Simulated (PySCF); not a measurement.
PySCF input (M06-2X/def2-TZVPD):

```python
from pyscf import gto, scf, dft

mol = gto.M(
    atom='''
    C    -0.00541272    0.00514807    0.86088345
    C    -0.00020344   -0.64634739   -0.49579893
    C     0.00648613    0.64037189   -0.50345144
    H     0.90225350    0.00400638    1.46236727
    H    -0.92057007    0.01341463    1.45085018
    H    -0.00162276   -1.57792247   -1.03216063
    H     0.01471952    1.56546606   -1.05085530
    ''',
    basis='def2-tzvpd',
    charge=0,
    spin=2,
    verbose=4,
)

mf = dft.UKS(mol, xc='m062x').density_fit(auxbasis='def2-universal-jkfit')
mf.grids.level = 4
mf.conv_tol = 1e-9
mf.max_cycle = 100
mf.max_memory = 1500
mf.kernel()
if not mf.converged:
    mf = mf.newton()
    mf.kernel(mf.make_rdm1())
for _ in range(2):
    mo, _, stable, _ = mf.stability(return_status=True)
    if stable:
        break
    mf.kernel(mf.make_rdm1(mo, mf.mo_occ))
mf.analyze()
```

Output:

```
PySCF version 2.14.0

[INPUT] verbose = 4
[INPUT] num. atoms = 7
[INPUT] num. electrons = 22
[INPUT] charge = 0
[INPUT] spin (= nelec alpha-beta = 2S) = 2
[INPUT] symmetry False subgroup None
[INPUT] Mole.unit = angstrom
[INPUT] Symbol           X                Y                Z      unit          X                Y                Z       unit  Magmom
[INPUT]  1 C     -0.005412720000   0.005148070000   0.860883450000 AA   -0.010228558389   0.009728442370   1.626833945671 Bohr   0.0
[INPUT]  2 C     -0.000203440000  -0.646347390000  -0.495798930000 AA   -0.000384445883  -1.221419548427  -0.936924190552 Bohr   0.0
[INPUT]  3 C      0.006486130000   0.640371890000  -0.503451440000 AA    0.012257009308   1.210127489970  -0.951385338618 Bohr   0.0
[INPUT]  4 H      0.902253500000   0.004006380000   1.462367270000 AA    1.705012009930   0.007570960951   2.763473633828 Bohr   0.0
[INPUT]  5 H     -0.920570070000   0.013414630000   1.450850180000 AA   -1.739625310772   0.025349976762   2.741709487976 Bohr   0.0
[INPUT]  6 H     -0.001622760000  -1.577922470000  -1.032160630000 AA   -0.003066571966  -2.981841314097  -1.950500907259 Bohr   0.0
[INPUT]  7 H      0.014719520000   1.565466060000  -1.050855300000 AA    0.027815861485   2.958302110702  -1.985828713548 Bohr   0.0

nuclear repulsion = 64.0011577398454
number of shells = 59
number of NR pGTOs = 200
number of NR cGTOs = 147
basis = def2-tzvpd
ecp = {}

******** <class 'pyscf.df.df_jk.DFUKS'> ********
method = DFUKS
initial guess = minao
damping factor = 0
level_shift factor = 0
DIIS = <class 'pyscf.scf.diis.CDIIS'>
diis_start_cycle = 1
diis_space = 8
diis_damp = 0
SCF conv_tol = 1e-09
SCF conv_tol_grad = None
SCF max_cycles = 100
direct_scf = False
number electrons alpha = 12  beta = 10
XC library pyscf.dft.libxc version 7.1.2
    S. Lehtola, C. Steigemann, M. J. T. Oliveira, and M. A. L. Marques,  SoftwareX 7, 1–5 (2018)
XC functionals = m062x
    Y. Zhao and D. G. Truhlar,  Theor. Chem. Acc. 120, 215 (2008)
    Y. Zhao and D. G. Truhlar,  Theor. Chem. Acc. 120, 215 (2008)
radial grids:
    Treutler-Ahlrichs [JCP 102, 346 (1995); DOI:10.1063/1.469408] (M4) radial grids

becke partition: Becke, JCP 88, 2547 (1988); DOI:10.1063/1.454033
pruning grids: <function nwchem_prune>
grids dens level: 4
symmetrized grids: False
atomic radii adjust function: <function treutler_atomic_radii_adjust>
small_rho_cutoff = 0
Set gradient conv threshold to 3.16228e-05
tot grids = 148656
******** <class 'pyscf.df.df.DF'> ********
auxbasis = def2-universal-jkfit
init E= -117.149378235214
  alpha nocc = 12  HOMO = -0.0382015526290758  LUMO = 0.0165944591219273
  beta  nocc = 10  HOMO = -0.328132394280605  LUMO = -0.28165460346672
[...]
  beta  nocc = 10  HOMO = -0.354077207783252  LUMO = -0.108843601909591
  HOMO = -0.154970558922  LUMO = -0.10884360191  gap/eV = 1.25518
Extra cycle  E= -116.447462639341  delta_E= -1.66e-11  |g|= 1.52e-06  |ddm|= 3.18e-05
converged SCF energy = -116.447462639341  <S^2> = 2.0111901  2S+1 = 3.0074508
uhf_internal: lowest eigs of H = [0.14158848 0.19986541 0.22391463]
<class 'pyscf.df.df_jk.DFUKS'> wavefunction is stable in the internal stability analysis
**** SCF Summaries ****
Total Energy =                        -116.447462639341168
Nuclear Repulsion Energy =              64.001157739845425
One-electron Energy =                 -281.609372748420867
Two-electron Energy =                  101.160752369234288
Two-electron Coulomb Energy =          118.858335705608468
DFT Exchange-Correlation Energy =      -17.697583336374176
HOMO-LUMO gap [eV] =                     1.255178433193743
**** MO energy ****
                             alpha | beta                alpha | beta
MO #1   energy= -10.55874967684    | -10.5600024064579  occ= 1 | 1
MO #2   energy= -10.5541034148538  | -10.5471846031298  occ= 1 | 1
MO #3   energy= -10.5526954868543  | -10.5457539104769  occ= 1 | 1
MO #4   energy= -1.00377505949374  | -0.964087124631568 occ= 1 | 1
MO #5   energy= -0.712367892695653 | -0.68865189460989  occ= 1 | 1
MO #6   energy= -0.65489137574265  | -0.615342965841808 occ= 1 | 1
MO #7   energy= -0.586027560164453 | -0.567763376240446 occ= 1 | 1
MO #8   energy= -0.546398690958824 | -0.499602510225554 occ= 1 | 1
MO #9   energy= -0.436804566088789 | -0.412436237404307 occ= 1 | 1
MO #10  energy= -0.369501236693033 | -0.354077207783252 occ= 1 | 1
MO #11  energy= -0.36292747235223  | -0.108843601909591 occ= 1 | 0
MO #12  energy= -0.154970558922042 | 0.0159363757134123 occ= 1 | 0
MO #13  energy= 0.0307360146781562 | 0.0390310501221406 occ= 0 | 0
MO #14  energy= 0.0447536879666044 | 0.0426698402525007 occ= 0 | 0
MO #15  energy= 0.0499292797922421 | 0.0580157064202512 occ= 0 | 0
MO #16  energy= 0.101156704388274  | 0.0875586212146682 occ= 0 | 0
MO #17  energy= 0.110387917848555  | 0.0879687117523349 occ= 0 | 0
MO #18  energy= 0.128182568854297  | 0.120468716491703  occ= 0 | 0
MO #19  energy= 0.144248798232902  | 0.130097494697696  occ= 0 | 0
MO #20  energy= 0.151512520376958  | 0.14590751996985   occ= 0 | 0
MO #21  energy= 0.160637344698142  | 0.15133010670453   occ= 0 | 0
MO #22  energy= 0.177039738877147  | 0.157662351101079  occ= 0 | 0
MO #23  energy= 0.201542459507715  | 0.187850754273251  occ= 0 | 0
MO #24  energy= 0.207154775483113  | 0.192975391210295  occ= 0 | 0
MO #25  energy= 0.224685383934975  | 0.195866097010325  occ= 0 | 0
MO #26  energy= 0.229507090626186  | 0.20237552622647   occ= 0 | 0
MO #27  energy= 0.246211138473482  | 0.233738327919111  occ= 0 | 0
MO #28  energy= 0.246883488237862  | 0.23768176610765   occ= 0 | 0
MO #29  energy= 0.254938178217182  | 0.242337539776916  occ= 0 | 0
MO #30  energy= 0.263964849036956  | 0.247770715796108  occ= 0 | 0
MO #31  energy= 0.282863216066254  | 0.255970758096343  occ= 0 | 0
MO #32  energy= 0.287461358709655  | 0.284559980755169  occ= 0 | 0
MO #33  energy= 0.287905068892841  | 0.293839325643449  occ= 0 | 0
MO #34  energy= 0.318157872964358  | 0.313394178703348  occ= 0 | 0
MO #35  energy= 0.32067518714067   | 0.321069184319628  occ= 0 | 0
MO #36  energy= 0.324981519626004  | 0.322935464721775  occ= 0 | 0
MO #37  energy= 0.34117428886511   | 0.336139518642631  occ= 0 | 0
MO #38  energy= 0.370300010387481  | 0.339023714204089  occ= 0 | 0
MO #39  energy= 0.380548676752665  | 0.347617012019428  occ= 0 | 0
MO #40  energy= 0.380569825919058  | 0.372201858228653  occ= 0 | 0
MO #41  energy= 0.394769375603759  | 0.374325943041045  occ= 0 | 0
MO #42  energy= 0.403530504538271  | 0.377821500883897  occ= 0 | 0
MO #43  energy= 0.415781460272561  | 0.378156761514956  occ= 0 | 0
MO #44  energy= 0.425945554024182  | 0.380627128924479  occ= 0 | 0
MO #45  energy= 0.43298035722776   | 0.396431566078928  occ= 0 | 0
MO #46  energy= 0.437182470369366  | 0.436237725116455  occ= 0 | 0
MO #47  energy= 0.472007019020997  | 0.454377293956603  occ= 0 | 0
MO #48  energy= 0.475192932666725  | 0.463855424163588  occ= 0 | 0
MO #49  energy= 0.510913646630892  | 0.486773552963887  occ= 0 | 0
MO #50  energy= 0.533267206020008  | 0.489934733465309  occ= 0 | 0
MO #51  energy= 0.540277307390844  | 0.511084245376807  occ= 0 | 0
MO #52  energy= 0.551774653009949  | 0.533703293866466  occ= 0 | 0
MO #53  energy= 0.553118925520618  | 0.536978157650373  occ= 0 | 0
MO #54  energy= 0.597276754585345  | 0.560300745885606  occ= 0 | 0
MO #55  energy= 0.610470711953716  | 0.589622090606984  occ= 0 | 0
MO #56  energy= 0.629074405223947  | 0.595499317526841  occ= 0 | 0
MO #57  energy= 0.635353727334563  | 0.60122900366173   occ= 0 | 0
MO #58  energy= 0.649946512599016  | 0.639157507902386  occ= 0 | 0
MO #59  energy= 0.713936011648554  | 0.696729233537615  occ= 0 | 0
MO #60  energy= 0.716221164975251  | 0.704448683700588  occ= 0 | 0
MO #61  energy= 0.728170432632983  | 0.712864954832554  occ= 0 | 0
MO #62  energy= 0.740545198937636  | 0.732296498734138  occ= 0 | 0
MO #63  energy= 0.768234347299826  | 0.734103859453219  occ= 0 | 0
MO #64  energy= 0.769649587125915  | 0.762908761887431  occ= 0 | 0
MO #65  energy= 0.860472221073621  | 0.883933984909137  occ= 0 | 0
MO #66  energy= 0.889131892052017  | 0.902436108683318  occ= 0 | 0
MO #67  energy= 0.940340543169995  | 0.929800531863638  occ= 0 | 0
MO #68  energy= 0.976266490619057  | 0.967760135314936  occ= 0 | 0
MO #69  energy= 1.03171067939032   | 1.03000897585161   occ= 0 | 0
MO #70  energy= 1.10137811609698   | 1.11891654915872   occ= 0 | 0
MO #71  energy= 1.12625395388354   | 1.12562004085497   occ= 0 | 0
MO #72  energy= 1.13536031754489   | 1.13783093481689   occ= 0 | 0
MO #73  energy= 1.15412047728364   | 1.15742327487578   occ= 0 | 0
MO #74  energy= 1.18717775651196   | 1.17691762942235   occ= 0 | 0
MO #75  energy= 1.20778062577377   | 1.20657339953967   occ= 0 | 0
MO #76  energy= 1.23881628715314   | 1.23366117963655   occ= 0 | 0
MO #77  energy= 1.29538301987868   | 1.28589882435589   occ= 0 | 0
MO #78  energy= 1.33767346390796   | 1.32668803215344   occ= 0 | 0
MO #79  energy= 1.39659345050962   | 1.38539949481783   occ= 0 | 0
MO #80  energy= 1.51064155406389   | 1.51135563936562   occ= 0 | 0
MO #81  energy= 1.62234667790304   | 1.66761208839586   occ= 0 | 0
MO #82  energy= 1.75885274827045   | 1.75727487205824   occ= 0 | 0
MO #83  energy= 1.79811959832164   | 1.81915094693771   occ= 0 | 0
MO #84  energy= 1.80663950219515   | 1.82797940771362   occ= 0 | 0
MO #85  energy= 1.83340549235406   | 1.83884228663438   occ= 0 | 0
MO #86  energy= 1.84072728450083   | 1.85256631409512   occ= 0 | 0
MO #87  energy= 1.87953623793657   | 1.88201286580819   occ= 0 | 0
MO #88  energy= 1.89147798697731   | 1.88908737302135   occ= 0 | 0
MO #89  energy= 1.92219220713809   | 1.93262276180045   occ= 0 | 0
MO #90  energy= 1.93585348214587   | 1.9372687034837    occ= 0 | 0
MO #91  energy= 2.04333130240143   | 2.06063064982133   occ= 0 | 0
MO #92  energy= 2.07364154766452   | 2.08195223916896   occ= 0 | 0
MO #93  energy= 2.08623180974667   | 2.10186047956668   occ= 0 | 0
MO #94  energy= 2.10158152034452   | 2.10548267056346   occ= 0 | 0
MO #95  energy= 2.16586930011703   | 2.17591527472745   occ= 0 | 0
MO #96  energy= 2.2204044568258    | 2.23994978633018   occ= 0 | 0
MO #97  energy= 2.28669923329134   | 2.30694812689065   occ= 0 | 0
MO #98  energy= 2.33921339607252   | 2.34238511978227   occ= 0 | 0
MO #99  energy= 2.36572407937435   | 2.37231066621814   occ= 0 | 0
MO #100 energy= 2.42021914594329   | 2.43436866477157   occ= 0 | 0
MO #101 energy= 2.53554417903778   | 2.54964034964452   occ= 0 | 0
MO #102 energy= 2.54233594999718   | 2.55614327540983   occ= 0 | 0
MO #103 energy= 2.63825693441688   | 2.65037421206403   occ= 0 | 0
MO #104 energy= 2.64354154569951   | 2.67714300441405   occ= 0 | 0
[...]
```

This state (charge 0, triplet) is run at the relaxed geometry of the species with charge 0 and multiplicity 1, and is a spin state other than that species' own.
